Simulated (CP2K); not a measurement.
# CClF3 (SMILES FC(F)(F)Cl): BLYP-D3(BJ)/DZVP-MOLOPT-SR-GTH (core potential)

What is the energy change on altering one bond length of CClF3 at BLYP-D3(BJ)/DZVP-MOLOPT-SR-GTH (core potential)? 

The calculation is run with CP2K 2026.2.

2 further runs of the same task are left out: 1 that didn't finish, 1 set aside as unsound or not needed.

**The experiment to reproduce.**

From NIST CCCBDB, for the gas: dipole moment 0.5 D.

The runs below are set against these values where they give the same quantity.

### Step 1. The molecule

The species is CClF3 (5 atoms), meant as a singlet with charge 0. As SMILES, `FC(F)(F)Cl`. The shape is that of a PBE0-D4/def2-TZVP optimisation.

Bond lengths: F1–C2 1.322 Å, C2–F3 1.322 Å, C2–F4 1.322 Å, C2–Cl5 1.756 Å. Angles: F1–C2–F3 108.7°, F1–C2–F4 108.7°, F1–C2–Cl5 110.2°, F3–C2–F4 108.7°, F3–C2–Cl5 110.2°, F4–C2–Cl5 110.2°.

### Step 2. The energy at BLYP-D3(BJ)/DZVP-MOLOPT-SR-GTH (core potential)

mol.inp

```
&GLOBAL
   PROJECT_NAME mol
   RUN_TYPE ENERGY
   PRINT_LEVEL MEDIUM
&END GLOBAL

&FORCE_EVAL
   METHOD QS
   &DFT
      BASIS_SET_FILE_NAME BASIS_MOLOPT
      POTENTIAL_FILE_NAME GTH_POTENTIALS
      &QS
         METHOD GPW
         EPS_DEFAULT 1.0E-10
      &END QS
      ! real-space grids
      &MGRID
         CUTOFF 400
         REL_CUTOFF 50
         NGRIDS 4
      &END MGRID
      &POISSON
         PERIODIC NONE
         POISSON_SOLVER MULTIPOLE
      &END POISSON
      ! SCF settings
      &SCF
         SCF_GUESS ATOMIC
         EPS_SCF 1.0E-06
         MAX_SCF 100
         ADDED_MOS 10
         &DIAGONALIZATION
            ALGORITHM STANDARD
         &END DIAGONALIZATION
         &MIXING
            METHOD DIRECT_P_MIXING
            ALPHA 0.4
         &END MIXING
      &END SCF
      &XC
         &XC_FUNCTIONAL BLYP
         &END XC_FUNCTIONAL
         &VDW_POTENTIAL
            POTENTIAL_TYPE PAIR_POTENTIAL
            &PAIR_POTENTIAL
               TYPE DFTD3(BJ)
               PARAMETER_FILE_NAME dftd3.dat
               REFERENCE_FUNCTIONAL BLYP
               R_CUTOFF 15
            &END PAIR_POTENTIAL
         &END VDW_POTENTIAL
      &END XC
      ! extra output
      &PRINT
         &MOMENTS
            PERIODIC F
            REFERENCE COM
            MAX_MOMENT 1
         &END MOMENTS
         &MO ON
            ENERGIES T
            OCCUPATION_NUMBERS T
            NDIGITS 6
            &EACH
               QS_SCF 0
            &END EACH
            ADD_LAST NUMERIC
         &END MO
         &HIRSHFELD OFF
         &END HIRSHFELD
      &END PRINT
   &END DFT
   ! structure
   &SUBSYS
      ! box in angstrom
      &CELL
         ABC 9.1 9.5 9.1
         PERIODIC NONE
      &END CELL
      &COORD
         UNIT bohr
         F      0.4038345     0.0360938     2.5059658
         C     -0.0041574    -0.1559024     0.0493219
         F     -2.3614018    -0.8968640    -0.3157732
         F      1.5338907    -1.8878364    -0.8853367
         Cl     0.5221313     2.7652362    -1.4324124
      &END COORD
      &TOPOLOGY
         &CENTER_COORDINATES
         &END CENTER_COORDINATES
      &END TOPOLOGY
      &KIND F
         BASIS_SET DZVP-MOLOPT-SR-GTH-q7
         POTENTIAL GTH-BLYP-q7
      &END KIND
      &KIND C
         BASIS_SET DZVP-MOLOPT-SR-GTH-q4
         POTENTIAL GTH-BLYP-q4
      &END KIND
      &KIND Cl
         BASIS_SET DZVP-MOLOPT-SR-GTH-q7
         POTENTIAL GTH-BLYP-q7
      &END KIND
   &END SUBSYS
&END FORCE_EVAL
```

Started as:

```
$ OMP_NUM_THREADS=1 cp2k.psmp -i mol.inp > mol.out 2>&1
```

Output:

```text
CP2K| version string:                                       CP2K version 2026.2
 CP2K| Input file name                                                   mol.inp

 GLOBAL| Basis set file name                                        BASIS_MOLOPT
 GLOBAL| Potential file name                                      GTH_POTENTIALS
 GLOBAL| Coordinate file name                                      __STD_INPUT__
 GLOBAL| Method name                                                        CP2K
 GLOBAL| Project name                                                        mol
 GLOBAL| Run type                                                         ENERGY
 GLOBAL| FFT library                                                       FFTW3
 GLOBAL| Diagonalization library                                       ScaLAPACK
 GLOBAL| Global print level                                               MEDIUM
 GLOBAL| Total number of message passing processes                             1
 GLOBAL| Number of threads for this process                                    1
 GLOBAL| CPU model name                                                  UNKNOWN

 CELL| Volume [angstrom^3]:                                           786.695000
 CELL| Vector a [angstrom]:       9.100     0.000     0.000   |a| =     9.100000
 CELL| Vector b [angstrom]:       0.000     9.500     0.000   |b| =     9.500000
 CELL| Vector c [angstrom]:       0.000     0.000     9.100   |c| =     9.100000
 CELL| Angle (b,c), alpha [degree]:                                    90.000000
 CELL| Angle (a,c), beta  [degree]:                                    90.000000
 CELL| Angle (a,b), gamma [degree]:                                    90.000000
 CELL| Numerically orthorhombic:                                             YES
 CELL| Periodicity                                                          NONE

 GENERATE|  Preliminary Number of Bonds generated:                             0
 GENERATE|  Achieved consistency in connectivity generation.

 PW_GRID| Information for grid number                                          1
 PW_GRID| Cutoff [a.u.]                                                     35.3
 PW_GRID| spherical cutoff:                                                   NO
 PW_GRID|   Bounds   1              0      49                Points:          50
 PW_GRID|   Bounds   2              0      49                Points:          50
 PW_GRID|   Bounds   3              0      49                Points:          50
 PW_GRID| Volume element (a.u.^3)  0.4247E-01     Volume (a.u.^3)      5308.8811
 PW_GRID| Grid span                                                    HALFSPACE

 DFT| Spin restricted Kohn-Sham (RKS) calculation                            RKS
 DFT| Multiplicity                                                             1
 DFT| Number of spin states                                                    1
 DFT| Charge                                                                   0
 DFT| Self-interaction correction (SIC)                                       NO
 DFT| Cutoffs: density                                              1.000000E-10
 DFT|          gradient                                             1.000000E-10
 DFT|          tau                                                  1.000000E-10
 DFT|          cutoff_smoothing_range                               0.000000E+00
 DFT| XC density smoothing                                                  NONE
 DFT| XC derivatives                                                          PW

 FUNCTIONAL| BECKE88:
 FUNCTIONAL| LYP:

 vdW POTENTIAL|                                                   Pair Potential
 vdW POTENTIAL|          DFT-D3 (Version 3.1)
 vdW POTENTIAL|          Potential Form: S. Grimme et al, JCP 132: 154104 (2010)
 vdW POTENTIAL|          BJ Damping: S. Grimme et al, JCC 32: 1456 (2011)
 vdW POTENTIAL|          Cutoff Radius [Bohr]:                             28.35
 vdW POTENTIAL|          s6 Scaling Factor:                               1.0000
 vdW POTENTIAL|          a1 Damping Factor:                               0.4298
 vdW POTENTIAL|          s8 Scaling Factor:                               2.6996
 vdW POTENTIAL|          a2 Damping Factor:                               4.2359
 vdW POTENTIAL|          Cutoff for CN calculation:                   0.1000E-05

 QS| Method:                                                                 GPW
 QS| Density plane wave grid type                        NON-SPHERICAL FULLSPACE
 QS| Number of grid levels:                                                    4
 QS| Density cutoff [a.u.]:                                                200.0
 QS| Multi grid cutoff [a.u.]: 1) grid level                               200.0
 QS|                           2) grid level                                66.7
 QS|                           3) grid level                                22.2
 QS|                           4) grid level                                 7.4
 QS| Grid level progression factor:                                          3.0
 QS| Relative density cutoff [a.u.]:                                        25.0
 QS| Interaction thresholds: eps_pgf_orb:                                1.0E-05
 QS|                         eps_filter_matrix:                          0.0E+00
 QS|                         eps_core_charge:                            1.0E-12
 QS|                         eps_rho_gspace:                             1.0E-10
 QS|                         eps_rho_rspace:                             1.0E-10
 QS|                         eps_gvg_rspace:                             1.0E-05
[... 140 lines left out ...]
  Step     Update method      Time    Convergence         Total energy    Change
[... 1 line left out ...]
  Decoupling Energy:                                               0.0000382201
[... 1 line left out ...]
  Decoupling Energy:                                               0.0000373769
[... 1 line left out ...]
  Decoupling Energy:                                               0.0000520358
[... 1 line left out ...]
  Decoupling Energy:                                               0.0000531861
[... 1 line left out ...]
  Decoupling Energy:                                               0.0000544158
[... 1 line left out ...]
  Decoupling Energy:                                               0.0000547494
[... 1 line left out ...]
  Decoupling Energy:                                               0.0000549188
[... 1 line left out ...]
  Decoupling Energy:                                               0.0000550638
[... 1 line left out ...]
  Decoupling Energy:                                               0.0000551037
[... 1 line left out ...]
  Decoupling Energy:                                               0.0000550784
[... 1 line left out ...]
  Decoupling Energy:                                               0.0000550906
[... 1 line left out ...]
  Decoupling Energy:                                               0.0000550874
[... 1 line left out ...]
  Decoupling Energy:                                               0.0000550866
[... 2 lines left out ...]
  *** SCF run converged in    13 steps ***

  Electronic density on regular grids:        -32.0000000079       -0.0000000079
  Core density on regular grids:               31.9999999988       -0.0000000012
  Total charge density on r-space grids:       -0.0000000091
  Total charge density g-space grids:          -0.0000000091

  Overlap energy of the core charge distribution:               0.00000001796772
  Self energy of the core charge distribution:               -240.98501144696843
  Core Hamiltonian energy:                                     66.58155664185013
  Hartree energy:                                              99.65647494219539
  Exchange-correlation energy:                                -18.57735797280514
  Dispersion energy:                                           -0.00602018021557

  Total energy:                                               -93.33035799797588

 MO| EIGENVALUES AND OCCUPATION NUMBERS
 MO|
 MO|  Index      Eigenvalue [a.u.]        Eigenvalue [eV]             Occupation
 MO|      1              -1.251671             -34.059694               2.000000
 MO|      2              -1.160510             -31.579092               2.000000
 MO|      3              -1.160192             -31.570432               2.000000
[... 22 lines of this table left out ...]
 MO|     26               0.403100              10.968899               0.000000
 MO| Sum:                                                              32.000000
 MO| E(Fermi):           -0.302151 a.u.         -8.221942 eV
 MO| Band gap:            0.267099 a.u.          7.268124 eV

 !-----------------------------------------------------------------------------!
                     Mulliken Population Analysis

 #  Atom  Element  Kind  Atomic population                           Net charge
       1     F        1          7.092916                             -0.092916
       2     C        2          3.743581                              0.256419
       3     F        1          7.093069                             -0.093069
       4     F        1          7.093418                             -0.093418
       5     Cl       3          6.977015                              0.022985
 # Total charge                             32.000000                 -0.000000

 !-----------------------------------------------------------------------------!

 ELECTRIC/MAGNETIC MOMENTS
  Reference Point [Bohr]              9.11168510      8.95818413      7.81831223
  Charges
    Electronic=    -32.00000000    Core=    32.00000000    Total=    -0.00000000
  Dipoles are based on the traditional operator.
  Dipole moment [Debye]
    X=  0.6256759E-01 Y=  0.3537028E+00 Z= -0.1734099E+00  Total=      0.3988626

 ENERGY| Total FORCE_EVAL ( QS ) energy [hartree]            -93.330357997975881

 MEMORY| Estimated peak process memory [MiB]                                 762

 -------------------------------------------------------------------------------
 ----                             MULTIGRID INFO                            ----
 -------------------------------------------------------------------------------
 count for grid        1:          10533          cutoff [a.u.]          200.00
 count for grid        2:           6473          cutoff [a.u.]           66.67
 count for grid        3:           2825          cutoff [a.u.]           22.22
 count for grid        4:            362          cutoff [a.u.]            7.41
 total gridlevel count  :          20193

 -------------------------------------------------------------------------------
 -                                                                             -
 -                                T I M I N G                                  -
 -                                                                             -
 -------------------------------------------------------------------------------
 SUBROUTINE                       CALLS  ASD         SELF TIME        TOTAL TIME
                                MAXIMUM       AVERAGE  MAXIMUM  AVERAGE  MAXIMUM
 CP2K                                 1  1.0    0.118    0.118   10.818   10.818
 qs_energies                          1  2.0    0.000    0.000   10.294   10.294
 scf_env_do_scf                       1  3.0    0.000    0.000   10.048   10.048
 scf_env_do_scf_inner_loop           13  4.0    0.001    0.001   10.047   10.047
 qs_ks_update_qs_env                 13  5.0    0.000    0.000    8.318    8.318
 rebuild_ks_matrix                   13  6.0    0.000    0.000    8.317    8.317
 qs_ks_build_kohn_sham_matrix        13  7.0    0.002    0.002    8.317    8.317
 fft_wrap_pw1pw2                    227 10.3    0.005    0.005    6.580    6.580
 fft_wrap_pw1pw2_200                146 11.7    0.078    0.078    6.364    6.364
 qs_vxc_create                       13  8.0    0.000    0.000    5.841    5.841
 xc_vxc_pw_create                    13  9.0    0.130    0.130    5.841    5.841
 xc_pw_derive                        78 11.0    0.001    0.001    3.780    3.780
 fft3d_s                            228 12.2    3.605    3.605    3.613    3.613
 xc_rho_set_and_dset_create          13 10.0    0.437    0.437    2.878    2.878
 xc_pw_divergence                    13 10.0    0.000    0.000    2.792    2.792
 -------------------------------------------------------------------------------

 -------------------------------------------------------------------------------
```

Wall time 11 s (1 thread of Arm Neoverse V2, shared host); peak memory 0.74 GiB.

(Part 1 of 2 ends here.)
